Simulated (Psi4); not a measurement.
# OF2 (oxygen difluoride), step by step, part 2 of 2

Psi4 1.11.

### Step 3. Vibrational wavenumbers at M06-2X/def2-SVP (density fitting) (run 2)

The input, calc.in:

```
memory 1.6 GB

molecule mol {
  0 1
  F
  O 1 R2
  F 2 R3 1 A3

  R2 = 1.370031
  R3 = 1.370252
  A3 = 103.37495
  units angstrom
}

set {
  basis                      def2-SVP
  t                          600.0
  rotational_symmetry_number 2
}

E, wfn = frequency('m06-2x', return_wfn=True)
```

Launch:

```
psi4 -n 1 calc.in calc.out
```

calc.out, shortened:

```text
[...]
  Running in cs symmetry.
[...]
  Nuclear repulsion =   75.550966227090669
[...]
  Multiplicity = 1
[...]
  Nalpha       = 13
  Nbeta        = 13
[...]
    Number of basis functions: 42
[...]
   @DF-RKS iter   1:  -274.27947827575133   -3.96761e-01   1.20081e-02 ADIIS/DIIS
[...]
  Running in c1 symmetry.
[...]
   @DF-RKS iter  11:  -274.32989578215933   -5.05906e-12   9.45967e-09 DIIS
[...]
    Orbital Energies [Eh]
    ---------------------
    Doubly Occupied:
       1A    -25.331811     2A    -25.331711     3A    -19.851834
       4A     -1.496185     5A     -1.361340     6A     -1.039931
       7A     -0.708301     8A     -0.676004     9A     -0.667975
      10A     -0.568913    11A     -0.540381    12A     -0.532689
      13A     -0.427911
[...]
  @DF-RKS Final Energy:  -274.32989578215933
   => Energetics <=
    Nuclear Repulsion Energy =             75.5509581341754171
    One-Electron Energy =                -531.1093425789127878
    Two-Electron Energy =                 195.2705049443513587
    DFT Exchange-Correlation Energy =     -14.0420162817732965
    Empirical Dispersion Energy =           0.0000000000000000
    VV10 Nonlocal Energy =                  0.0000000000000000
    Total Energy =                       -274.3298957821592694
[...]
  -Total Gradient:
     Atom            X                  Y                   Z
    ------   -----------------  -----------------  -----------------
       1        0.000232759252     0.000238238837     0.000000261229
       2        0.000187548923     0.000274086612     0.000000239709
       3        0.000410152160     0.000139634443     0.000000360631
[...]
  ==> Harmonic Vibrational Analysis <==
[...]
  Freq [cm^-1]                 538.0905           1019.8933           1093.3211
[...]
  IR activ [km/mol]             1.8070             68.8069             13.0304
[...]
  Total E_0, Enthalpy at 0 [K]                                                         -274.32385567 [Eh]
[...]
  Total H, Enthalpy at  600.00 [K]                                                     -274.31449313 [Eh]
[...]
  Total G, Gibbs energy at  600.00 [K]                                                 -274.37782713 [Eh]
[...]
```

The script printed:

```text
Warning: used thermodynamics relations inappropriate for low-frequency modes: ['538.0905']
```

Run time: 20 s. Hardware: 1 thread of AMD EPYC 9R45 (Zen 5), shared host; peak memory 0.41 GiB.

### Step 4. A single-point energy at FNO-CCSD(T)/cc-pVTZ (run 3)

The input, job.dat:

```
memory 1.6 GB

molecule {
  0 1
  F      0.943396    -0.356103     0.505146
  O      0.024568     0.562534     0.070581
  F     -0.950932    -0.211135    -0.501631
}

set reference rhf
set scf_type pk
set freeze_core true

E, wfn = energy("fno-ccsd(t)/cc-pVTZ", return_wfn=True)
```

Launch:

```
psi4 -i job.dat -o job.out -n 1
```

job.out, shortened:

```text
[...]
  Running in cs symmetry.
[...]
  Nuclear repulsion =   75.550960124994347
[...]
  Multiplicity = 1
[...]
  Nalpha       = 13
  Nbeta        = 13
[...]
    Number of basis functions: 90
[...]
   @RHF iter   1:  -273.48521732190989   -6.82836e-01   7.07706e-03 DIIS/ADIIS
[...]
   @RHF iter  12:  -273.56374701169682   -3.29692e-12   8.10386e-09 DIIS
[...]
    Orbital Energies [Eh]
    ---------------------
    Doubly Occupied:
       1Ap   -26.397248     2Ap   -26.397203     3Ap   -20.813705
       4Ap    -1.775214     5Ap    -1.642850     6Ap    -1.274727
       1App   -0.829478     7Ap    -0.812849     8Ap    -0.811563
       2App   -0.722565     9Ap    -0.677947    10Ap    -0.652051
       3App   -0.567836
[...]
  @RHF Final Energy:  -273.56374701169682
   => Energetics <=
    Nuclear Repulsion Energy =             75.5509601249943472
    One-Electron Energy =                -531.4789429989803011
    Two-Electron Energy =                 182.3642358622891493
    Total Energy =                       -273.5637470116968188
[...]
 Multipole Moments:
 ------------------------------------------------------------------------------------
     Multipole            Electronic (a.u.)      Nuclear  (a.u.)        Total (a.u.)
 ------------------------------------------------------------------------------------
 L = 1.  Multiply by 2.5417464519 to convert [e a0] to [Debye]
 Dipole X            :         -0.0222646            0.0323329            0.0100683
 Dipole Y            :         -0.3313776            0.4765454            0.1451678
 Dipole Z            :          0.0000000            0.0000000            0.0000000
 Magnitude           :                                                    0.1455166
[...]
      * MP2 total energy:                   -274.315885524127
[...]
      * MP2 total energy:                   -274.315885524127
[...]
      * MP3 total energy:                   -274.311349274470
[...]
      * CCSD total energy:                  -274.319260338926
[...]
      * CCSD(T) total energy                -274.347334736879
[...]
```

Run time: 17 s. Hardware: 1 thread of AMD EPYC 9R45 (Zen 5), shared host; peak memory 0.4 GiB.

### Step 5. What came out

This closing draws on all 2 parts.

```
                                                                      quantity             value
                               run 1, M06-2X/def2-SVP: total energy at the end     -274.32990 Eh
                                         run 1, M06-2X/def2-SVP: dipole moment            0.23 D
                                           run 1, M06-2X/def2-SVP: HOMO energy         -11.64 eV
                                           run 1, M06-2X/def2-SVP: LUMO energy           0.39 eV
                                         run 1, M06-2X/def2-SVP: HOMO–LUMO gap          12.04 eV
                            run 2, M06-2X/def2-SVP: lowest harmonic wavenumber          538 cm⁻¹
                           run 2, M06-2X/def2-SVP: highest harmonic wavenumber         1093 cm⁻¹
                                     run 2, M06-2X/def2-SVP: zero-point energy       15.9 kJ/mol
run 2, M06-2X/def2-SVP: ideal-gas entropy at 600 K (symmetry number 2 as used)  66.2 cal/(mol K)
                                      run 3, FNO-CCSD(T)/cc-pVTZ: total energy     -274.34733 Eh
               run 3, FNO-CCSD(T)/cc-pVTZ: HOMO energy (Hartree–Fock orbitals)         -15.45 eV
               run 3, FNO-CCSD(T)/cc-pVTZ: LUMO energy (Hartree–Fock orbitals)           4.49 eV
             run 3, FNO-CCSD(T)/cc-pVTZ: HOMO–LUMO gap (Hartree–Fock orbitals)          19.94 eV
       run 3, FNO-CCSD(T)/cc-pVTZ: correlation energy (3 core orbitals frozen)        -783.6 mEh
                                    run 3, FNO-CCSD(T)/cc-pVTZ: (T) correction        -28.07 mEh
                                     run 3, FNO-CCSD(T)/cc-pVTZ: T1 diagnostic             0.014
```

The optimisation (run 1, M06-2X/def2-SVP) took 6 steps and changed the energy by -0.144 eV. All 3 modes (run 2, M06-2X/def2-SVP) are real, so the shape is a minimum at this level. At M06-2X/def2-SVP: The measured dipole moment is 0.30 D (NIST CCCBDB); the computed value is 0.07 D (24 %) too low. The triples (run 3, FNO-CCSD(T)/cc-pVTZ) make up 3.6 % of the correlation energy.
